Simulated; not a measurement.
# BH₄+ (triplet): one geometry, many settings at distance B1–H5 = 1.132 Å

Aim: run BH₄+ (triplet) at one geometry under a spread of methods and options, and see what each costs and gives.

Program: an electronic-structure code, Gaussian basis. Level of theory: the settings change from run to run. These are calculated values, not measurements.

17 further runs of the same task are left out: 12 that didn't finish, 5 set aside as unsound or not needed.

## (1) The system

The geometry derives from a PBE0/def2-TZVP stationary point (not a proven minimum). One bond is set to the value named and the two fragments are kept rigid.

5 atoms, charge 1, spin multiplicity 3.

Atoms are counted from 1 here; the program's logs count them from 0.

Bond lengths: B1–H2 1.256 Å, B1–H3 1.256 Å, B1–H4 1.256 Å, B1–H5 1.132 Å. Angles: H2–B1–H3 65.3°, H2–B1–H4 135.2°, H2–B1–H5 135.2°, H3–B1–H4 135.2°, H3–B1–H5 135.2°, H4–B1–H5 65.3°.

## (2) NEVPT2(4,5)/def2-mTZVP

in.yaml

```yaml
crystal:
  periodic: [false, false, false]
  atoms:
    - {symbol: B, position_ang: [0.003254, -0.003264, -0.007049]}
    - {symbol: H, position_ang: [0.475728, 0.483030, 1.050255]}
    - {symbol: H, position_ang: [-0.482537, -0.474149, 1.051196]}
    - {symbol: H, position_ang: [-0.468659, 0.468138, -1.071326]}
    - {symbol: H, position_ang: [0.440568, -0.442006, -0.954512]}
basis:
  gaussian: {orbitals: def2-mTZVP, fitting: {mean_field: def2-universal-jkfit}}
total_charge: 1
magnetization: {spin_polarized: false, initial_magnetization: 2}
correlation: {method: sc_nevpt2, electrons: outside_noble_gas, active_space: {window: {electrons: 4, orbitals: 5}}}
```

On the command line:

```bash
$ dft run in.yaml --threads 1 --pin off --events-out ev --progress --plain --max-ram 2393MiB
```

Log:

```text
Functional definition: HF
  name "HF"
  cite "Fock, Z. Phys. 61, 126 (1930) doi:10.1007/BF01340294"
  parent pbe
  exchange = exact_x
  correlation = 0
147 factors; integrals over basis functions are off by at most 4.9e-1 eV
mean field evaluation 1: about -719.7924 eV, gradient 1.3e1 eV
mean field evaluation 2: about -720.4596 eV, gradient 2.5e0 eV
mean field evaluation 4: about -720.4920 eV, gradient 1.1e-1 eV
mean field -720.49211710 eV, -26.4775969364 hartree, gradient 7.5e-7 eV, S^2 2.000000; 0 other end points of the search recorded, 0 dependent functions left out
reference -720.49211710 eV, -26.4775969364 hartree; 5, 3 occupied and 26, 28 virtual orbitals, 147 factors
state -721.13434698 eV, -26.5011984491 hartree
state -721.13434698 eV, -26.5011984491 hartree; corrected -722.66302572 eV, -26.5573763568 hartree
state -721.08650517 eV, -26.4994402950 hartree
state -721.08650517 eV, -26.4994402950 hartree; corrected -722.63331039 eV, -26.5562843384 hartree
state -721.13434698 eV, -26.5011984491 hartree; corrected -722.66302572 eV, -26.5573763568 hartree
the orbitals are reached from a further start. From the first start the search ends at -721.08648918 eV, -26.4994397074 hartree
Total energy: -722.66302572 eV, -26.5573763568 hartree
```

Run time: 0.24 s. Hardware: 1 thread of Arm Neoverse V1, shared host.

From the report: 48 determinants; active occupations 1.97, 1.00, 1.00, 0.01, 0.01.

## (3) CCSD(T) on ROHF/6-31++G**

in.yaml: that of step 2 with these lines changed.

```diff
@@ -9,5 +9,6 @@
 basis:
-  gaussian: {orbitals: def2-mTZVP, fitting: {mean_field: def2-universal-jkfit}}
+  gaussian: {orbitals: "6-31++G**"}
 total_charge: 1
 magnetization: {spin_polarized: false, initial_magnetization: 2}
-correlation: {method: sc_nevpt2, electrons: outside_noble_gas, active_space: {window: {electrons: 4, orbitals: 5}}}
+correlation: {method: ccsd_t, electrons: valence}
+scf: {lower_state_search: off}
```

The command is unchanged.

Log:

```text
Functional definition: HF
  name "HF"
  cite "Fock, Z. Phys. 61, 126 (1930) doi:10.1007/BF01340294"
  parent pbe
  exchange = exact_x
  correlation = 0
these checks for a lower state are left out or cut short: stability, starts, cluster_reference, orbital_swaps, neighbouring_geometries, increment
395 factors; integrals over basis functions are off by at most 1.0e-3 eV
mean field evaluation 1: about -719.8985 eV, gradient 1.3e1 eV
mean field evaluation 2: about -719.9037 eV, gradient 1.3e1 eV
mean field evaluation 4: about -720.6288 eV, gradient 6.0e-1 eV
mean field evaluation 8: about -720.6311 eV, gradient 2.6e-4 eV
mean field -720.63110004 eV, -26.4827044653 hartree, gradient 1.0e-6 eV, S^2 2.000000; 0 other end points of the search recorded, 0 dependent functions left out
1 core orbitals not correlated: weight in the atoms' cores, before any rotation towards them, 1.000 or more for the frozen orbitals, at most 0.000 for the correlated occupied ones
reference -720.63110004 eV, -26.4827044653 hartree; 4, 2 occupied and 38, 40 virtual orbitals, 395 factors
second order -2.46558212 eV of doubles, -0.08725768 eV of singles
cycle   1  -2.95831297 eV  change   -4.0e-1 eV  update   4.1e-2
cycle   2  -3.09287194 eV  change   -1.3e-1 eV  update   1.5e-2
cycle   3  -3.09917489 eV  change   -6.3e-3 eV  update   4.2e-3
cycle   4  -3.09899379 eV  change    1.8e-4 eV  update   1.1e-3
cycle   5  -3.09879252 eV  change    2.0e-4 eV  update   2.6e-4
cycle   6  -3.09883505 eV  change   -4.3e-5 eV  update   1.0e-4
cycle   7  -3.09885006 eV  change   -1.5e-5 eV  update   4.7e-5
cycle   8  -3.09883712 eV  change    1.3e-5 eV  update   1.6e-5
cycle   9  -3.09884068 eV  change   -3.6e-6 eV  update   4.4e-6
perturbative correction -0.05686317 eV, -0.0020896828 hartree
Total energy: -723.78680389 eV, -26.5986744426 hartree
Checks for a lower state left out: stability, starts, cluster_reference, orbital_swaps, neighbouring_geometries, increment
```

Run time: 0.57 s. Hardware: 1 thread of Arm Neoverse V1, shared host.

From the report: correlation -3.1557 eV; T1 0.016; largest double amplitude 0.03.

## (4) CCSDT on UHF/cc-pVDZ

in.yaml: that of step 3 with these lines changed.

```diff
@@ -9,6 +9,5 @@
 basis:
-  gaussian: {orbitals: "6-31++G**"}
+  gaussian: {orbitals: cc-pVDZ}
 total_charge: 1
-magnetization: {spin_polarized: false, initial_magnetization: 2}
-correlation: {method: ccsd_t, electrons: valence}
-scf: {lower_state_search: off}
+magnetization: {spin_polarized: true, initial_magnetization: 2}
+correlation: {method: ccsdt, electrons: outside_noble_gas}
```

Launched as before.

Log:

```text
Functional definition: HF
  name "HF"
  cite "Fock, Z. Phys. 61, 126 (1930) doi:10.1007/BF01340294"
  parent pbe
  exchange = exact_x
  correlation = 0
623 factors; integrals over basis functions are off by at most 1.7e-7 eV
mean field evaluation 1: about -720.1259 eV, gradient 9.1e0 eV
mean field evaluation 2: about -720.1264 eV, gradient 9.1e0 eV
mean field evaluation 4: about -720.7894 eV, gradient 5.8e-1 eV
mean field evaluation 8: about -720.7944 eV, gradient 1.4e-6 eV
mean field -720.79441161 eV, -26.4887060548 hartree, gradient 1.6e-6 eV, S^2 2.011286; 0 other end points of the search recorded, 0 dependent functions left out
1 core orbitals not correlated: weight in the atoms' cores, before any rotation towards them, 1.000 or more for the frozen orbitals, at most 0.000 for the correlated occupied ones
reference -720.79441161 eV, -26.4887060548 hartree; 4, 2 occupied and 29, 31 virtual orbitals, 623 factors
second order -2.31290113 eV of doubles, -0.00000000 eV of singles
cycle   1  -2.77512193 eV  change   -4.6e-1 eV  update   5.0e-2
cycle   2  -3.01036890 eV  change   -2.4e-1 eV  update   2.1e-2
cycle   3  -3.02056285 eV  change   -1.0e-2 eV  update   5.4e-3
cycle   4  -3.02197871 eV  change   -1.4e-3 eV  update   1.8e-3
cycle   5  -3.02115311 eV  change    8.3e-4 eV  update   6.7e-4
cycle   6  -3.02123184 eV  change   -7.9e-5 eV  update   2.2e-4
cycle   7  -3.02134916 eV  change   -1.2e-4 eV  update   9.8e-5
cycle   8  -3.02132332 eV  change    2.6e-5 eV  update   4.1e-5
cycle   9  -3.02131225 eV  change    1.1e-5 eV  update   1.4e-5
cycle  10  -3.02132007 eV  change   -7.8e-6 eV  update   5.3e-6
cycle  11  -3.02132079 eV  change   -7.2e-7 eV  update   2.0e-6
cycle  12  -3.02131951 eV  change    1.3e-6 eV  update   7.7e-7
cycle  13  -3.02131865 eV  change    8.6e-7 eV  update   2.3e-7
cycle  14  -3.02131854 eV  change    1.1e-7 eV  update   7.3e-8
Total energy: -723.81573015 eV, -26.5997374632 hartree
```

Wall time 2 s (1 thread of Arm Neoverse V1, shared host).

From the report: ⟨S²⟩ of the determinant 2.011 (pure triplet: 2.00); correlation -3.0213 eV; T1 0.012; largest double amplitude 0.03.

(Continued in part 2 of 2.)
